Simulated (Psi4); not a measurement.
**C2H5Cl (chloroethane) at revPBE/6-311+G(d,p)**

Aim: the vertical singlet–triplet gap of C2H5Cl (chloroethane) at revPBE/6-311+G**, from 2 runs. 

The calculation is run with Psi4 1.11.

**Measured values to compare with.**

NIST CCCBDB quotes, for the gas: dipole moment 2.05 D.

The runs below are set against these values where they give the same quantity.

### 1 The structure to begin with

C2H5Cl: 8 atoms, total charge 0, spin state singlet. SMILES: `CCCl`. The coordinates come from a PBE0-D4/def2-TZVP relaxation.

Bond lengths: C1–C2 1.507 Å, C2–Cl3 1.788 Å, C1–H4 1.094 Å, C1–H5 1.091 Å, C1–H6 1.091 Å, C2–H7 1.089 Å, C2–H8 1.089 Å. Some angles: C1–C2–Cl3 111.4°, C1–C2–H7 111.9°, C1–C2–H8 111.9°, Cl3–C2–H7 106.3°, Cl3–C2–H8 106.3°, C2–C1–H4 109.6°, C2–C1–H5 111.0°, C2–C1–H6 111.0°, H7–C2–H8 108.7°, H4–C1–H5 108.4°.

### 2 The energy at revPBE/6-311+G(d,p)

input.in reads:

```
memory 1600 MB

molecule system {
  C     -0.443010     0.585800    -0.310980
  C      0.277050    -0.619150     0.237130
  Cl     1.866810    -0.174460     0.923480
  H     -1.409310     0.279580    -0.722170
  H      0.135050     1.058950    -1.106120
  H     -0.620590     1.325030     0.471490
  H      0.475020    -1.361020    -0.535740
  H     -0.281020    -1.094720     1.042920
  symmetry c1
}

set globals {
  basis 6-311+G**
  puream true
  e_convergence 1e-09
  d_convergence 1e-08
  scf_type pk
  dft_radial_points 99
  dft_spherical_points 590
}

e, wfn = energy('revpbe', return_wfn=True)
oeprop(wfn, 'QUADRUPOLE', 'LOWDIN_CHARGES', 'WIBERG_LOWDIN_INDICES')
```

Command:

```bash
$ psi4 input.in input.out -n 1
```

input.out:

```text
[...]
  Running in c1 symmetry.
[...]
  Nuclear repulsion =  103.174907637560722
[...]
  Multiplicity = 1
[...]
  Nalpha       = 17
  Nbeta        = 17
[...]
    Number of basis functions: 104
[...]
   @RKS iter   1:  -538.86759176874602    5.62019e-02   9.36017e-03 DIIS/ADIIS
[...]
   @RKS iter  12:  -539.34951632579748    0.00000e+00   2.03351e-09 DIIS
[...]
    Orbital Energies [Eh]
    ---------------------
    Doubly Occupied:
       1A   -100.690614     2A     -9.951149     3A     -9.897083
       4A     -9.172694     5A     -6.993878     6A     -6.982289
       7A     -6.982204     8A     -0.787423     9A     -0.677678
      10A     -0.562029    11A     -0.430472    12A     -0.411093
      13A     -0.371090    14A     -0.334529    15A     -0.334206
      16A     -0.256493    17A     -0.254432
[...]
  @RKS Final Energy:  -539.34951632579748
   => Energetics <=
    Nuclear Repulsion Energy =            103.1749076375607217
    One-Electron Energy =                -945.6784445887163884
    Two-Electron Energy =                 344.0158796796621345
    DFT Exchange-Correlation Energy =     -40.8618590543039346
    Empirical Dispersion Energy =           0.0000000000000000
    VV10 Nonlocal Energy =                  0.0000000000000000
    Total Energy =                       -539.3495163257974809
[...]
 Multipole Moments:
 ------------------------------------------------------------------------------------
     Multipole            Electronic (a.u.)      Nuclear  (a.u.)        Total (a.u.)
 ------------------------------------------------------------------------------------
 L = 1.  Multiply by 2.5417464519 to convert [e a0] to [Debye]
 Dipole X            :          6.1816870           -6.9319484           -0.7502614
 Dipole Y            :         -0.8634777            0.7252773           -0.1382004
 Dipole Z            :          3.1061831           -3.4421857           -0.3360026
 Magnitude           :                                                    0.8336002
 L = 2.  Multiply by 1.3450342976 to convert [e a0^2] to [Debye ang]
 Quadrupole XX       :       -159.4607419          139.8804016          -19.5803404
 Quadrupole XY       :         25.6069512          -25.1760789            0.4308723
[...]
```

Wall time 16 s (1 thread of Intel Xeon 6975P-C (Granite Rapids), shared host); peak memory 0.69 GiB.

### 3 The triplet: energy and forces at U-revPBE/6-311+G(d,p)

job.in reads:

```
memory 1600 mb

molecule {
  0 3
  C     -0.443010     0.585800    -0.310980
  C      0.277050    -0.619150     0.237130
  Cl     1.866810    -0.174460     0.923480
  H     -1.409310     0.279580    -0.722170
  H      0.135050     1.058950    -1.106120
  H     -0.620590     1.325030     0.471490
  H      0.475020    -1.361020    -0.535740
  H     -0.281020    -1.094720     1.042920
  units angstrom
  symmetry c1
  no_reorient
  no_com
}

set basis 6-311+G**
set reference uks
set puream true
set e_convergence 1e-09
set d_convergence 1e-08
set scf_type pk
set dft_radial_points 99
set dft_spherical_points 590
set maxiter 100

e, wfn = gradient("revpbe", return_wfn=True)
oeprop(wfn, "MAYER_INDICES", "DIPOLE", "LOWDIN_CHARGES", title="REVPBE")
```

Command:

```bash
$ psi4 -i job.in -o job.out -n 1
```

job.out:

```text
[...]
  Running in c1 symmetry.
[...]
  Nuclear repulsion =  103.174907637560707
[...]
  Multiplicity = 3
[...]
  Nalpha       = 18
  Nbeta        = 16
[...]
    Number of basis functions: 104
[...]
   @UKS iter   1:  -538.47249278330844    4.51301e-01   1.05632e-02 DIIS/ADIIS
[...]
   @UKS iter  14:  -539.10948169330766   -5.79803e-12   9.08378e-09 DIIS
[...]
   @S^2 Observed:                2.002128776E+00
[...]
    Orbital Energies [Eh]
    ---------------------
    Alpha Occupied:
       1A   -100.771051     2A     -9.924205     3A     -9.899335
       4A     -9.248807     5A     -7.073308     6A     -7.063373
       7A     -7.055062     8A     -0.840028     9A     -0.700334
      10A     -0.581880    11A     -0.457082    12A     -0.434298
      13A     -0.387427    14A     -0.365441    15A     -0.347531
      16A     -0.327576    17A     -0.305202    18A     -0.047069
    Alpha Virtual:
      19A     -0.018428    20A      0.007507    21A      0.014225
      22A      0.015937    23A      0.047136    24A      0.056529
      25A      0.059127    26A      0.064522    27A      0.064599
[...]
  @UKS Final Energy:  -539.10948169330766
   => Energetics <=
    Nuclear Repulsion Energy =            103.1749076375607075
    One-Electron Energy =                -944.3441792329820146
    Two-Electron Energy =                 342.8722008769889271
    DFT Exchange-Correlation Energy =     -40.8124109748752701
    Empirical Dispersion Energy =           0.0000000000000000
    VV10 Nonlocal Energy =                  0.0000000000000000
    Total Energy =                       -539.1094816933076572
[...]
  -Total Gradient:
     Atom            X                  Y                   Z
    ------   -----------------  -----------------  -----------------
       1        0.012118173611     0.011004091710     0.003952107131
       2        0.090362148047    -0.006979581356     0.044451233391
       3       -0.108998351215    -0.025803260594    -0.047848802014
       4        0.004044869173    -0.004634785060     0.002718595547
       5       -0.005087819480    -0.005209846389     0.006444961789
       6        0.001008141529    -0.007358768848    -0.006283222330
       7       -0.000891130810     0.020959487698     0.006985824395
       8        0.007444528904     0.018020463597    -0.010420059355
[...]
 Multipole Moments:
 ------------------------------------------------------------------------------------
     Multipole            Electronic (a.u.)      Nuclear  (a.u.)        Total (a.u.)
 ------------------------------------------------------------------------------------
 L = 1.  Multiply by 2.5417464519 to convert [e a0] to [Debye]
 Dipole X            :        -55.1741005           54.8760593           -0.2980411
 Dipole Y            :          5.7364783           -5.5899989            0.1464794
 Dipole Z            :        -27.3916715           27.2242260           -0.1674454
 Magnitude           :                                                    0.3719176
[...]
```

It took 30 s on 1 thread of Intel Xeon 6975P-C (Granite Rapids), shared host; peak memory 0.69 GiB.

### 4 Outcome

At revPBE/6-311+G**:

| quantity | value |
| --- | --- |
| singlet: total energy | -539.34952 Eh |
| singlet: dipole moment | 2.12 D |
| singlet: HOMO energy | -6.92 eV |
| singlet: LUMO energy | -0.45 eV |
| singlet: HOMO–LUMO gap | 6.47 eV |
| triplet: total energy | -539.10948 Eh |
| triplet: dipole moment | 0.95 D |
| triplet: HOMO energy (highest over α and β) | -1.28 eV |
| triplet: ⟨S²⟩ | 2.002 |
| triplet: largest force on an atom | 6.263 eV/Å |
| vertical energy of the triplet above the singlet | 6.532 eV |

At this shape the triplet lies 6.53 eV (630 kJ/mol) above the singlet. At revPBE/6-311+G**: Experiment gives 2.05 D for the dipole moment (NIST CCCBDB), so the computed value is 0.07 D (3 %) too high.
